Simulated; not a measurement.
# The cluster TaS3−: one molecule under many settings

Aim: run the cluster TaS3− under a spread of inputs, and see what each costs and gives.

The runs use an electronic-structure code, Gaussian basis; the settings change from run to run.

### 1 The molecule

The structure was relaxed beforehand with PBE-D4/def2-SVPD. Ta takes a core potential in def2 sets; no spin-orbit term is included.

4 atoms, charge -1, spin multiplicity 1.

Atoms are counted from 1 here; the program's logs count them from 0.

Bond lengths: Ta1–S2 2.238 Å, Ta1–S3 2.238 Å, Ta1–S4 2.238 Å. Angles: S2–Ta1–S3 110.6°, S2–Ta1–S4 110.6°, S3–Ta1–S4 110.6°.

### 2 CCSD(T)/def2-SVPD

Options: charge 0, multiplicity 2, atoms shaken by 0.08 Å, the search for lower states set to off.

File in.yaml:

```yaml
crystal:
  periodic: [false, false, false]
  atoms:
    - {symbol: Ta, position_ang: [0.463506, 0.029885, 0.040362]}
    - {symbol: S, position_ang: [-0.147478, 2.065384, -0.407675]}
    - {symbol: S, position_ang: [-0.277130, -0.826448, 1.899512]}
    - {symbol: S, position_ang: [0.037202, -1.183948, -1.848643]}
basis:
  gaussian: {orbitals: def2-SVPD}
magnetization: {spin_polarized: true, initial_magnetization: 1}
hamiltonian: {xc: {name: HF}}
correlation: {method: ccsd_t}
scf: {lower_state_search: off}
```

Run with:

```sh
> dft run in.yaml --threads 4 --pin off --events-out ev --progress --plain --max-ram 3916MiB
```

The program printed, cut to the lines that bear on the results:

```text
Functional definition: HF
  name "HF"
  cite "Fock, Z. Phys. 61, 126 (1930) doi:10.1007/BF01340294"
  parent pbe
[...]
1055 factors; integrals over basis functions are off by at most 7.0e-4 eV
[...]
mean field -33978.41474505 eV, -1248.6837104840 hartree, gradient 2.0e-6 eV, S^2 0.922367; 0 other end points of the search recorded, 0 dependent functions left out
15 core orbitals not correlated: weight in the atoms' cores, before any rotation towards them, 1.000 or more for the frozen orbitals, at most 0.000 for the correlated occupied ones
reference -33978.41474505 eV, -1248.6837104840 hartree; 16, 15 occupied and 85, 86 virtual orbitals, 1055 factors
second order -18.79426673 eV of doubles, -0.00000000 eV of singles
cycle   1  -17.63861931 eV  change     1.2e0 eV  update   2.4e-1
[...]
cycle  22  -18.90427625 eV  change    1.5e-5 eV  update   1.8e-5
perturbative correction -1.25430006 eV, -0.0460946770 hartree
Total energy: -33998.57332137 eV, -1249.4245244995 hartree
Checks for a lower state left out: stability, starts, cluster_reference, orbital_swaps, neighbouring_geometries, increment
```

Run time: 36 s. Hardware: 4 threads of Arm Neoverse V1, shared host; peak memory 1.2 GiB.

⟨S²⟩ 0.922, T1 0.043. The spin excess of 0.17 shows a contaminated determinant.

### 3 CAM-B3LYP/def2-mTZVPP

Options: a point charge of -1.00 e beside it, D3(BJ) dispersion, high accuracy.

File in.yaml:

```yaml
crystal:
  periodic: [false, false, false]
  atoms:
    - {symbol: Ta, position_ang: [0.524065, 0.012334, 0.062108]}
    - {symbol: S, position_ang: [-0.201441, 2.111403, -0.216359]}
    - {symbol: S, position_ang: [-0.380845, -0.896366, 1.896595]}
    - {symbol: S, position_ang: [0.058230, -1.227381, -1.742344]}
basis:
  gaussian: {orbitals: def2-mTZVPP, point_charges: [{charge: -1.00, position_ang: [3.571, -0.392, -0.521]}]}
total_charge: -1
hamiltonian: {xc: {name: CAM-B3LYP}, dispersion: d3bj}
accuracy: high
scf: {omitted_lower_state_checks: [starts]}
```

The command is unchanged.

The program printed, cut to the lines that bear on the results:

```text
Functional definition: CAM-B3LYP
  name "CAM-B3LYP"
  cite "Yanai, Tew & Handy, Chem. Phys. Lett. 393, 51 (2004) doi:10.1016/j.cplett.2004.06.011"
  cite "Iikura, Tsuneda, Yanai & Hirao, J. Chem. Phys. 115, 3540 (2001) doi:10.1063/1.1383587"
  cite "Becke, Phys. Rev. A 38, 3098 (1988) doi:10.1103/PhysRevA.38.3098"
  cite "Lee, Yang & Parr, Phys. Rev. B 37, 785 (1988) doi:10.1103/PhysRevB.37.785"
  cite "Vosko, Wilk & Nusair, Can. J. Phys. 58, 1200 (1980) doi:10.1139/p80-159"
[...]
  # Exact exchange under (alpha + beta erf(omega r))/r, Becke's under what is left of 1/r.
[...]
2183 factors; integrals over basis functions are off by at most 1.1e-7 eV
539 factors; integrals over basis functions are off by at most 1.1e-8 eV
[...]
mean field -34061.75079971 eV, -1251.7462540053 hartree, gradient 4.6e-8 eV, S^2 0.000000; 0 other end points of the search recorded, 0 dependent functions left out
reference -34061.75081654 eV, -1251.7462546241 hartree; 31, 31 occupied and 86, 86 virtual orbitals, 2183 factors
Total energy: -34061.94460361 eV, -1251.7533761672 hartree
Checks for a lower state left out: starts
```

Wall time 4.8 s (4 threads of Arm Neoverse V1, shared host); peak memory 0.57 GiB.

### 4 PBE0/def2-SVPD

This run has atoms shaken by 0.08 Å.

File in.yaml:

```yaml
crystal:
  periodic: [false, false, false]
  atoms:
    - {symbol: Ta, position_ang: [0.483305, 0.051131, 0.052124]}
    - {symbol: S, position_ang: [-0.239129, 2.044262, -0.075287]}
    - {symbol: S, position_ang: [-0.306558, -0.891695, 1.890953]}
    - {symbol: S, position_ang: [0.058256, -1.273691, -1.756470]}
basis:
  gaussian: {orbitals: def2-SVPD}
total_charge: -1
hamiltonian: {xc: {name: PBE0}}
scf: {omitted_lower_state_checks: [starts]}
output: {forces: true}
```

The command is unchanged.

The program printed, cut to the lines that bear on the results:

```text
Functional definition: PBE0
  name "PBE0"
  cite "Adamo & Barone, J. Chem. Phys. 110, 6158 (1999) doi:10.1063/1.478522"
  cite "Perdew, Burke & Ernzerhof, Phys. Rev. Lett. 77, 3865 (1996) doi:10.1103/PhysRevLett.77.3865"
  parent pbe
[...]
1055 factors; integrals over basis functions are off by at most 7.1e-4 eV
[...]
mean field -34041.91742082 eV, -1251.0173907748 hartree, gradient 2.8e-5 eV, S^2 0.000000; 0 other end points of the search recorded, 0 dependent functions left out
[...]
reference -34041.91745143 eV, -1251.0173918996 hartree; 31, 31 occupied and 85, 85 virtual orbitals, 1055 factors
Total energy: -34041.91745143 eV, -1251.0173918996 hartree
Atom 0 at     0.483305     0.051131     0.052124 Å, force     0.712707    -3.170965    -0.493381 eV/Å
Atom 1 at    -0.239129     2.044262    -0.075287 Å, force    -0.909226     2.502398    -0.365841 eV/Å
Atom 2 at    -0.306558    -0.891695     1.890953 Å, force     0.015614    -0.069618     0.223979 eV/Å
Atom 3 at     0.058256    -1.273691    -1.756470 Å, force     0.180905     0.738185     0.635243 eV/Å
Dipole moment:     0.981840     0.259407     0.163971 e Å
Checks for a lower state left out: starts
```

Run time: 2 s. Hardware: 4 threads of Arm Neoverse V1, shared host.

Largest force 3.287 eV/Å.

### 5 wB97M-V/def2-mTZVP

File in.yaml:

```yaml
crystal:
  periodic: [false, false, false]
  atoms:
    - {symbol: Ta, position_ang: [0.524065, 0.012334, 0.062108]}
    - {symbol: S, position_ang: [-0.201441, 2.111403, -0.216359]}
    - {symbol: S, position_ang: [-0.380845, -0.896366, 1.896595]}
    - {symbol: S, position_ang: [0.058230, -1.227381, -1.742344]}
basis:
  gaussian: {orbitals: def2-mTZVP}
total_charge: -1
hamiltonian: {xc: {name: wB97M-V}}
scf: {omitted_lower_state_checks: [starts]}
output: {forces: true}
```

The command is unchanged.

The program printed, cut to the lines that bear on the results:

```text
Functional definition: wB97M-V
  name "wB97M-V"
  cite "Mardirossian & Head-Gordon, J. Chem. Phys. 144, 214110 (2016) doi:10.1063/1.4952647"
  cite "Becke, J. Chem. Phys. 107, 8554 (1997) doi:10.1063/1.475007"
  cite "Vydrov & Van Voorhis, J. Chem. Phys. 133, 244103 (2010) doi:10.1063/1.3521275"
  # Of w^i u^j: cxij and so on, Table III.
[...]
  gx(w, u) = 1 - cx + cx01*u + cx10*w
  gss(w, u) = css00 + css04*u^4 + css10*w + css20*w^2 + css43*w^4*u^3
  gos(w, u) = cos00 + cos10*w + (cos20 + cos21*u)*w^2 + (cos60 + cos61*u)*w^6
[...]
      + integral(e_c_pw_mod_opposite_spin*gos(b97_w_opposite, b97_u_opposite)) + vv10(b, c)
[...]
1011 factors; integrals over basis functions are off by at most 2.7e-4 eV
261 factors; integrals over basis functions are off by at most 7.8e-6 eV
[...]
mean field -34059.49586819 eV, -1251.6633868007 hartree, gradient 4.6e-5 eV, S^2 0.000000; 0 other end points of the search recorded, 0 dependent functions left out
[...]
reference -34059.49590767 eV, -1251.6633882512 hartree; 31, 31 occupied and 71, 71 virtual orbitals, 1011 factors
Total energy: -34059.49590767 eV, -1251.6633882512 hartree
Atom 0 at     0.524065     0.012334     0.062108 Å, force    -1.146543    -0.026103    -0.135936 eV/Å
Atom 1 at    -0.201441     2.111403    -0.216359 Å, force     0.388521    -0.477078     0.090252 eV/Å
Atom 2 at    -0.380845    -0.896366     1.896595 Å, force     0.429400     0.213595    -0.394731 eV/Å
Atom 3 at     0.058230    -1.227381    -1.742344 Å, force     0.328622     0.289585     0.440415 eV/Å
Dipole moment:     1.064938     0.025107     0.126210 e Å
Checks for a lower state left out: starts
```

It took 8 s on 4 threads of Arm Neoverse V1, shared host.

Largest force 1.155 eV/Å.

### 6 The runs in one table

| level | charge | multiplicity | geometry | functions | energy (eV) | time |
| --- | --- | --- | --- | --- | --- | --- |
| CCSD(T)/def2-SVPD | 0 | 2 | shaken | 116 | -33998.573 | 36 s |
| CAM-B3LYP/def2-mTZVPP | -1 | 1 | relaxed, point charge | 117 | -34061.945 | 4.8 s |
| PBE0/def2-SVPD | -1 | 1 | shaken | 116 | -34041.917 | 2 s |
| wB97M-V/def2-mTZVP | -1 | 1 | relaxed | 102 | -34059.496 | 8 s |

### 7 Outcome

| quantity | value |
| --- | --- |
| runs | 4 |
| quickest | PBE0/def2-SVPD, 2 s |
| slowest | CCSD(T)/def2-SVPD, 36 s |

**Reading.** The runs differ in state or geometry as well as level, so their energies can't be set against each other. Run time spans a factor of 18, from PBE0/def2-SVPD to CCSD(T)/def2-SVPD. The jobs differ in tasks and options as well as level. At the PBE-D4/def2-SVPD geometry and in the same state, the sound runs without point charges leave forces up to 1.15 eV/Å (wB97M-V/def2-mTZVP), against 3.3 eV/Å where the atoms were moved.
